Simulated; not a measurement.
Here is the system:

InN:
```yaml
crystal:
  lattice:
    - [3.50337, 0.00000, 0.00000]
    - [-1.75169, 3.03401, 0.00000]
    - [0.00000, 0.00000, 5.66352]
  atoms:
    - { symbol: In, position: [0.66667, 0.33333, 0.00190] }
    - { symbol: In, position: [0.33333, 0.66667, 0.50190] }
    - { symbol: N, position: [0.66667, 0.33333, 0.62330] }
    - { symbol: N, position: [0.33333, 0.66667, 0.12330] }
```

This is the LDA-relaxed structure.

**Question.** All from the unnamed program at the LDA level (PAW), unless another level is named. Predict the electronic character.

**Answer.** no gap, with almost no states at the Fermi level (zero-gap or semimetallic).

**Question.** Predict the formation energy from the elements (no fitted shifts).

**Answer.** -0.12 eV/atom.

Space group P6_3mc (wurtzite). The cell was relaxed with LDA under the symmetry of its start; of distortions, only those at the zone centre were tested. The measured gap is 0.77 eV (E0, Γ; static lattice; as given in arXiv:2302.06325), which this level misses. The references are the lowest solids computed at this level, not always the standard phases (solids in place of the gases). Spin–orbit coupling is left out wherever it is not named.

Potentials: the later of the program's two PAW sets.
